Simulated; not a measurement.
**SiNHO (triplet): one geometry, many settings at a displaced geometry (v1)**

What do other methods and options give for SiNHO (triplet) at this geometry, and how long do they take?

Method: the settings change from run to run; program: unnamed code, Gaussian basis.

31 further runs of the same task are left out: 4 for a known fault of the program, 8 that didn't finish, 19 set aside as unsound or not needed. Runs told in other sessions of the task aren't counted.

### Step 1. The geometry

The geometry is a PBE0/def2-TZVP stationary point (not a proven minimum) with its atoms shifted at random (size 0.040 Å).

4 atoms, charge 0, spin multiplicity 3.

Atoms are counted from 1 here; the program's logs count them from 0.

Bond lengths: O1–N2 1.194 Å, N2–Si3 1.807 Å, Si3–H4 1.454 Å. Angles: O1–N2–Si3 139.5°, N2–Si3–H4 92.6°.

### Step 2. CCSD on ROHF/cc-pVDZ

Contents of in.yaml:

```yaml
crystal:
  periodic: [false, false, false]
  atoms:
    - {symbol: O, position_ang: [-0.021251, -0.160652, 1.652682]}
    - {symbol: N, position_ang: [-0.022084, 0.348371, 0.573018]}
    - {symbol: Si, position_ang: [0.025880, -0.127167, -1.169232]}
    - {symbol: H, position_ang: [-0.076897, 1.252393, -1.616695]}
basis:
  gaussian: {orbitals: cc-pVDZ}
magnetization: {spin_polarized: false, initial_magnetization: 2}
correlation: {method: ccsd, electrons: outside_noble_gas}
scf: {lower_state_search: light}
output: {forces: true}
```

Launch:

```sh
dft run in.yaml --threads 1 --pin off --events-out ev --progress --plain --max-ram 2393MiB
```

What it wrote (excerpt; [...] marks lines left out):

```text
Functional definition: HF
  name "HF"
  cite "Fock, Z. Phys. 61, 126 (1930) doi:10.1007/BF01340294"
  parent pbe
[...]
494 factors; integrals over basis functions are off by at most 1.2e-3 eV
[...]
mean field -11393.47767893 eV, -418.7025819241 hartree, gradient 5.4e-6 eV, S^2 2.000000; 7 other end points of the search recorded, 0 dependent functions left out
[...]
determinant -11393.47767893 eV, -418.7025819241 hartree, with singles and doubles -11405.43812609 eV, -419.1421202503 hartree
determinant -11391.26368916 eV, -418.6212193008 hartree, with singles and doubles -11403.65244316 eV, -419.0764976127 hartree
7 core orbitals not correlated: weight in the atoms' cores, before any rotation towards them, 1.000 or more for the frozen orbitals, at most 0.000 for the correlated occupied ones
reference -11393.47767893 eV, -418.7025819241 hartree; 9, 7 occupied and 35, 37 virtual orbitals, 494 factors
second order -11.18963284 eV of doubles, -0.22567623 eV of singles
cycle   1  -11.96237805 eV  change   -1.9e-3 eV  update   4.9e-3
[...]
cycle  15  -11.97012247 eV  change   -8.1e-7 eV  update   7.0e-7
WARN: the results are in doubt because among natural orbitals full CI differs from the method by -0.090 eV
[...]
Total energy: -11405.44780140 eV, -419.1424758112 hartree
Atom 0 at    -0.021251    -0.160652     1.652682 Å, force     0.045367    -0.527772     0.616330 eV/Å
Atom 1 at    -0.022084     0.348371     0.573018 Å, force    -0.080536     0.822171    -0.467728 eV/Å
Atom 2 at     0.025880    -0.127167    -1.169232 Å, force     0.109286    -1.535022     0.118855 eV/Å
Atom 3 at    -0.076897     1.252393    -1.616695 Å, force    -0.074118     1.240623    -0.267457 eV/Å
Dipole moment:     0.000400     0.049001    -0.234421 e Å
In doubt: among natural orbitals full CI differs from the method by -0.090 eV
```

It took 10 s on 1 thread of Arm Neoverse V2, shared host.

From the report: correlation -11.9701 eV; T1 0.039; largest double amplitude 0.07. Mind the lines of doubt at the end of the log.

### Step 3. NEVPT4(SD)(4,4)/STO-3G

in.yaml, as its differences from that of step 2:

```diff
@@ -8,6 +8,4 @@
 basis:
-  gaussian: {orbitals: cc-pVDZ}
+  gaussian: {orbitals: STO-3G}
 magnetization: {spin_polarized: false, initial_magnetization: 2}
-correlation: {method: ccsd, electrons: outside_noble_gas}
-scf: {lower_state_search: light}
-output: {forces: true}
+correlation: {method: fic_nevpt4_sd, electrons: all, active_space: {window: {electrons: 4, orbitals: 4}, states: [{multiplicity: 3, weights: [0.5, 1]}, {multiplicity: 5, weights: [1]}], root: 1}}
```

Launched as before.

What it wrote (excerpt; [...] marks lines left out):

```text
Functional definition: HF
  name "HF"
  cite "Fock, Z. Phys. 61, 126 (1930) doi:10.1007/BF01340294"
  parent pbe
[...]
344 factors; integrals over basis functions are off by at most 4.4e-8 eV
[...]
mean field -11256.28543303 eV, -413.6608598795 hartree, gradient 2.7e-6 eV, S^2 2.000000; 6 other end points of the search recorded, 0 dependent functions left out
reference -11256.28543303 eV, -413.6608598795 hartree; 16, 14 occupied and 4, 6 virtual orbitals, 344 factors
state -11256.44704924 eV, -413.6667991656 hartree
state -11255.08315296 eV, -413.6166769021 hartree
state -11256.44704924 eV, -413.6667991656 hartree; corrected -11260.24872336 eV, -413.8065081128 hartree
state -11255.08315296 eV, -413.6166769021 hartree; corrected -11258.70518068 eV, -413.7497839655 hartree
state -11253.96237173 eV, -413.5754889512 hartree
state -11253.96237173 eV, -413.5754889512 hartree; corrected -11257.26341465 eV, -413.6968000413 hartree
Total energy: -11258.70518068 eV, -413.7497839655 hartree
```

Run time: 0.45 s. Hardware: 1 thread of Arm Neoverse V2, shared host.

From the report: 36 determinants; active occupations (of the averaged states) 1.30, 1.11, 0.89, 0.70.

### Step 4. BCCD(T)/cc-pVDZ

Contents of in.yaml:

```yaml
crystal:
  periodic: [false, false, false]
  atoms:
    - {symbol: O, position_ang: [-0.021251, -0.160652, 1.652682]}
    - {symbol: N, position_ang: [-0.022084, 0.348371, 0.573018]}
    - {symbol: Si, position_ang: [0.025880, -0.127167, -1.169232]}
    - {symbol: H, position_ang: [-0.076897, 1.252393, -1.616695]}
basis:
  gaussian: {orbitals: cc-pVDZ}
magnetization: {spin_polarized: false, initial_magnetization: 2}
hamiltonian: {xc: {name: B3LYP}}
correlation: {method: bccd_t, electrons: valence, diis_vectors: 1}
scf: {omitted_lower_state_checks: [cluster_reference]}
output: {forces: true}
```

Launched as before.

What it wrote (excerpt; [...] marks lines left out):

```text
Functional definition: B3LYP
  name "B3LYP"
  cite "Stephens, Devlin, Chabalowski & Frisch, J. Phys. Chem. 98, 11623 (1994) doi:10.1021/j100096a001"
  cite "Becke, Phys. Rev. A 38, 3098 (1988) doi:10.1103/PhysRevA.38.3098"
  cite "Lee, Yang & Parr, Phys. Rev. B 37, 785 (1988) doi:10.1103/PhysRevB.37.785"
  cite "Vosko, Wilk & Nusair, Can. J. Phys. 58, 1200 (1980) doi:10.1139/p80-159"
[...]
494 factors; integrals over basis functions are off by at most 1.2e-3 eV
[...]
mean field -11427.88128654 eV, -419.9668911842 hartree, gradient 8.2e-6 eV, S^2 2.000000; 2 other end points of the search recorded, 0 dependent functions left out
7 core orbitals not correlated: weight in the atoms' cores, before any rotation towards them, 1.000 or more for the frozen orbitals, at most 0.000 for the correlated occupied ones
reference -11392.81082328 eV, -418.6780754311 hartree; 9, 7 occupied and 35, 37 virtual orbitals, 494 factors
second order -12.12918398 eV of doubles, -0.57036104 eV of singles
cycle   1  -11.91003136 eV  change    7.9e-1 eV  update   1.3e-1
[...]
cycle  43  -12.53257314 eV  change    9.4e-7 eV  update   7.8e-7
perturbative correction -0.48046124 eV, -0.0176566248 hartree
[...]
Total energy: -11405.82385766 eV, -419.1562956239 hartree
Atom 0 at    -0.021251    -0.160652     1.652682 Å, force     0.046671    -0.678759     0.939035 eV/Å
Atom 1 at    -0.022084     0.348371     0.573018 Å, force    -0.086745     1.015315    -0.621398 eV/Å
Atom 2 at     0.025880    -0.127167    -1.169232 Å, force     0.114940    -1.595473    -0.040125 eV/Å
Atom 3 at    -0.076897     1.252393    -1.616695 Å, force    -0.074866     1.258916    -0.277512 eV/Å
Dipole moment:     0.000304     0.044470    -0.192385 e Å
Checks for a lower state left out: cluster_reference
```

Wall time 17 s (1 thread of Arm Neoverse V2, shared host).

From the report: correlation -13.0130 eV; largest double amplitude 0.07.

### Step 5. BCCD on UHF/cc-pVDZ

Contents of in.yaml:

```yaml
crystal:
  periodic: [false, false, false]
  atoms:
    - {symbol: O, position_ang: [-0.021251, -0.160652, 1.652682]}
    - {symbol: N, position_ang: [-0.022084, 0.348371, 0.573018]}
    - {symbol: Si, position_ang: [0.025880, -0.127167, -1.169232]}
    - {symbol: H, position_ang: [-0.076897, 1.252393, -1.616695]}
basis:
  gaussian: {orbitals: cc-pVDZ}
magnetization: {spin_polarized: true, initial_magnetization: 2}
correlation: {method: bccd, electrons: valence}
scf: {lower_state_search: light}
output: {forces: true}
```

The command is unchanged.

What it wrote (excerpt; [...] marks lines left out):

```text
Functional definition: HF
  name "HF"
  cite "Fock, Z. Phys. 61, 126 (1930) doi:10.1007/BF01340294"
  parent pbe
[...]
494 factors; integrals over basis functions are off by at most 1.2e-3 eV
[...]
mean field -11393.86426241 eV, -418.7167886052 hartree, gradient 5.5e-6 eV, S^2 2.140512; 11 other end points of the search recorded, 0 dependent functions left out
determinant -11393.86426241 eV, -418.7167886052 hartree, with singles and doubles -11405.43738926 eV, -419.1420931722 hartree
determinant -11393.86009591 eV, -418.7166354890 hartree, with singles and doubles -11405.43800579 eV, -419.1421158294 hartree
determinant -11392.31847282 eV, -418.6599818852 hartree, with singles and doubles -11403.52720371 eV, -419.0718951480 hartree
determinant -11391.99969291 eV, -418.6482669396 hartree, with singles and doubles -11403.44482222 eV, -419.0688676842 hartree
[...]
reference -11393.86009591 eV, -418.7166354890 hartree; 9, 7 occupied and 35, 37 virtual orbitals, 494 factors
second order -10.68276188 eV of doubles, -0.00000000 eV of singles
cycle   1  -11.55046029 eV  change    5.2e-2 eV  update   3.5e-2
[...]
cycle  24  -11.55492579 eV  change   -2.3e-8 eV  update   1.9e-7
WARN: the results are in doubt because among natural orbitals full CI differs from the method by -0.109 eV
[...]
Total energy: -11405.41502170 eV, -419.1412711797 hartree
Atom 0 at    -0.021251    -0.160652     1.652682 Å, force     0.046157    -0.502904     0.547101 eV/Å
Atom 1 at    -0.022084     0.348371     0.573018 Å, force    -0.080077     0.785314    -0.460175 eV/Å
Atom 2 at     0.025880    -0.127167    -1.169232 Å, force     0.107749    -1.523069     0.180506 eV/Å
Atom 3 at    -0.076897     1.252393    -1.616695 Å, force    -0.073829     1.240659    -0.267432 eV/Å
Dipole moment:     0.000576     0.046776    -0.238516 e Å
In doubt: among natural orbitals full CI differs from the method by -0.109 eV
```

Wall time 19 s (1 thread of Arm Neoverse V2, shared host).

From the report: ⟨S²⟩ of the determinant 2.130 (pure triplet: 2.00); correlation -11.5549 eV; largest double amplitude 0.07. The program marks this result as in doubt; its last lines say why.

### Step 6. BCCD(T)/cc-pVDZ

in.yaml, as its differences from that of step 5:

```diff
@@ -9,5 +9,5 @@
   gaussian: {orbitals: cc-pVDZ}
-magnetization: {spin_polarized: true, initial_magnetization: 2}
-correlation: {method: bccd, electrons: valence}
+magnetization: {spin_polarized: false, initial_magnetization: 2}
+hamiltonian: {xc: {name: PBE}}
+correlation: {method: bccd_t, electrons: outside_noble_gas}
 scf: {lower_state_search: light}
-output: {forces: true}
```

Launched as before.

What it wrote (excerpt; [...] marks lines left out):

```text
Functional definition: PBE
  name "PBE"
  cite "Perdew, Burke & Ernzerhof, Phys. Rev. Lett. 77, 3865 (1996) doi:10.1103/PhysRevLett.77.3865"
  parent pbe
[...]
494 factors; integrals over basis functions are off by at most 1.2e-3 eV
[...]
mean field -11419.89438835 eV, -419.6733780895 hartree, gradient 3.5e-6 eV, S^2 2.000000; 6 other end points of the search recorded, 0 dependent functions left out
[...]
7 core orbitals not correlated: weight in the atoms' cores, before any rotation towards them, 1.000 or more for the frozen orbitals, at most 0.000 for the correlated occupied ones
reference -11392.41343157 eV, -418.6634715550 hartree; 9, 7 occupied and 35, 37 virtual orbitals, 494 factors
second order -12.47495337 eV of doubles, -0.73328563 eV of singles
cycle   1  -12.17805919 eV  change     1.0e0 eV  update   1.4e-1
[...]
cycle  15  -12.89490841 eV  change   -9.0e-7 eV  update   1.6e-5
perturbative correction -0.48063804 eV, -0.0176631221 hartree
Total energy: -11405.78897802 eV, -419.1550138207 hartree
```

It took 6 s on 1 thread of Arm Neoverse V2, shared host.

From the report: correlation -13.3755 eV; largest double amplitude 0.07.

### Step 7. BCCD on UHF/6-31G

Contents of in.yaml:

```yaml
crystal:
  periodic: [false, false, false]
  atoms:
    - {symbol: O, position_ang: [-0.021251, -0.160652, 1.652682]}
    - {symbol: N, position_ang: [-0.022084, 0.348371, 0.573018]}
    - {symbol: Si, position_ang: [0.025880, -0.127167, -1.169232]}
    - {symbol: H, position_ang: [-0.076897, 1.252393, -1.616695]}
basis:
  gaussian: {orbitals: 6-31G}
magnetization: {spin_polarized: true, initial_magnetization: 2}
correlation: {method: bccd, electrons: valence}
accuracy: high
```

Launched as before.

What it wrote (excerpt; [...] marks lines left out):

```text
Functional definition: HF
  name "HF"
  cite "Fock, Z. Phys. 61, 126 (1930) doi:10.1007/BF01340294"
  parent pbe
[...]
726 factors; integrals over basis functions are off by at most 3.8e-9 eV
[...]
mean field -11390.55996754 eV, -418.5953580084 hartree, gradient 3.0e-8 eV, S^2 2.028166; 8 other end points of the search recorded, 0 dependent functions left out
determinant -11390.55996754 eV, -418.5953580084 hartree, with singles and doubles -11398.06289556 eV, -418.8710855273 hartree
determinant -11389.04073235 eV, -418.5395271446 hartree, with singles and doubles -11396.39698827 eV, -418.8098645637 hartree
determinant -11388.76499203 eV, -418.5293938750 hartree, with singles and doubles -11396.31525030 eV, -418.8068607487 hartree
determinant -11388.63460428 eV, -418.5246022135 hartree, with singles and doubles -11396.32759531 eV, -418.8073144195 hartree
determinant -11388.30009711 eV, -418.5123093017 hartree, with singles and doubles -11396.39169123 eV, -418.8096699011 hartree
7 core orbitals not correlated: weight in the atoms' cores, before any rotation towards them, 1.000 or more for the frozen orbitals, at most 0.000 for the correlated occupied ones
reference -11390.55996754 eV, -418.5953580084 hartree; 9, 7 occupied and 17, 19 virtual orbitals, 726 factors
second order -6.89508564 eV of doubles, -0.00000000 eV of singles
cycle   1  -7.44413008 eV  change    5.9e-2 eV  update   3.1e-2
[...]
cycle  34  -7.45579288 eV  change  -5.8e-11 eV  update   1.3e-9
WARN: the results are in doubt because among natural orbitals full CI differs from the method by -0.129 eV
Total energy: -11398.01576043 eV, -418.8693533432 hartree
In doubt: among natural orbitals full CI differs from the method by -0.129 eV
```

Wall time 3.9 s (1 thread of Arm Neoverse V2, shared host).

From the report: ⟨S²⟩ of the determinant 2.028 (pure triplet: 2.00); correlation -7.4558 eV; largest double amplitude 0.09. Mind the lines of doubt at the end of the log.

### Step 8. BCCD on ROHF/def2-SVP

in.yaml, as its differences from that of step 7:

```diff
@@ -8,5 +8,4 @@
 basis:
-  gaussian: {orbitals: 6-31G}
-magnetization: {spin_polarized: true, initial_magnetization: 2}
+  gaussian: {orbitals: def2-SVP}
+magnetization: {spin_polarized: false, initial_magnetization: 2}
 correlation: {method: bccd, electrons: valence}
-accuracy: high
```

Launched as before.

What it wrote (excerpt; [...] marks lines left out):

```text
Functional definition: HF
  name "HF"
  cite "Fock, Z. Phys. 61, 126 (1930) doi:10.1007/BF01340294"
  parent pbe
[...]
488 factors; integrals over basis functions are off by at most 1.2e-3 eV
[...]
mean field -11387.82840588 eV, -418.4949749686 hartree, gradient 6.5e-6 eV, S^2 2.000000; 5 other end points of the search recorded, 0 dependent functions left out
[...]
7 core orbitals not correlated: weight in the atoms' cores, before any rotation towards them, 1.000 or more for the frozen orbitals, at most 0.000 for the correlated occupied ones
reference -11387.82840588 eV, -418.4949749686 hartree; 9, 7 occupied and 35, 37 virtual orbitals, 488 factors
second order -11.09743723 eV of doubles, -0.22400279 eV of singles
cycle   1  -11.32842911 eV  change   -9.6e-4 eV  update   1.1e-1
[...]
cycle  16  -11.84981373 eV  change    1.7e-5 eV  update   1.7e-5
WARN: the results are in doubt because among natural orbitals full CI differs from the method by -0.101 eV
Total energy: -11399.67821961 eV, -418.9304475911 hartree
In doubt: among natural orbitals full CI differs from the method by -0.101 eV
```

It took 6 s on 1 thread of Arm Neoverse V2, shared host.

From the report: correlation -11.8498 eV; largest double amplitude 0.07. Mind the lines of doubt at the end of the log.

### Step 9. HF (ROHF)/cc-pVDZ

in.yaml, as its differences from that of step 8:

```diff
@@ -8,4 +8,5 @@
 basis:
-  gaussian: {orbitals: def2-SVP}
+  gaussian: {orbitals: cc-pVDZ}
 magnetization: {spin_polarized: false, initial_magnetization: 2}
-correlation: {method: bccd, electrons: valence}
+hamiltonian: {xc: hf}
+output: {orbitals: {seedname: orbitals}}
```

Same command.

What it wrote:

```text
Functional definition: HF
  name "HF"
  cite "Fock, Z. Phys. 61, 126 (1930) doi:10.1007/BF01340294"
  parent pbe
  exchange = exact_x
  correlation = 0
494 factors; integrals over basis functions are off by at most 1.2e-3 eV
mean field evaluation 1: about -11391.5578 eV, gradient 1.9e1 eV
mean field evaluation 2: about -11391.6505 eV, gradient 1.9e1 eV
mean field evaluation 4: about -11393.2528 eV, gradient 4.1e0 eV
mean field evaluation 8: about -11393.4555 eV, gradient 8.2e-1 eV
mean field evaluation 16: about -11393.4777 eV, gradient 2.2e-5 eV
mean field evaluation 32: about -11393.4703 eV, gradient 3.2e-1 eV
mean field evaluation 64: about -11391.3242 eV, gradient 2.4e0 eV
mean field evaluation 96: about -11393.4746 eV, gradient 2.7e-1 eV
mean field -11393.47767893 eV, -418.7025819241 hartree, gradient 2.4e-5 eV, S^2 2.000000; 0 other end points of the search recorded, 0 dependent functions left out
reference -11393.47767893 eV, -418.7025819241 hartree; 16, 14 occupied and 35, 37 virtual orbitals, 494 factors
Total energy: -11393.47767893 eV, -418.7025819241 hartree
```

Run time: 0.81 s. Hardware: 1 thread of Arm Neoverse V2, shared host.

### Step 10. All runs side by side

Where basis and cores are those of an earlier RCCSDT(Q)/cc-pVDZ run (-11405.9946 eV), and the records show the same count of frozen orbitals and kind of state, the miss against it is given; a blank cell means that this couldn't be shown. † marks a result that the program doubts.

```csv
level,correlated,functions,energy (eV),from RCCSDT(Q) (meV),time
CCSD on ROHF/cc-pVDZ †,outside noble gas,51,-11405.4478,546.8,10 s
"NEVPT4(SD)(4,4)/STO-3G (excited root 1 of an average)",all,20,-11258.7052,,0.45 s
BCCD(T)/cc-pVDZ (on B3LYP orbitals),valence,51,-11405.8239,170.8,17 s
BCCD on UHF/cc-pVDZ †,valence,51,-11405.4150,579.6,19 s
BCCD(T)/cc-pVDZ (on PBE orbitals),outside noble gas,51,-11405.7890,205.7,6 s
BCCD on UHF/6-31G †,valence,33,-11398.0158,,3.9 s
BCCD on ROHF/def2-SVP †,valence,51,-11399.6782,,6 s
HF (ROHF)/cc-pVDZ,,51,-11393.4777,12517.0,0.81 s
```

### Step 11. Summary of results

| quantity | value |
| --- | --- |
| runs | 8 |
| quickest | NEVPT4(SD)(4,4)/STO-3G (excited root 1 of an average), 0.45 s |
| slowest | BCCD on UHF/cc-pVDZ †, 19 s |

What this shows: Total energies in different bases, with other cores or another treatment of relativity can't be set against each other. BCCD on UHF/cc-pVDZ † took 42 times as long as NEVPT4(SD)(4,4)/STO-3G (excited root 1 of an average); the jobs differ in more than the method. Among the correlated runs with a miss given, it spans +171 to +580 meV. Hartree-Fock, CASSCF and CASCI lack dynamic correlation by design. Cores frozen from Kohn-Sham orbitals shift the total energy.
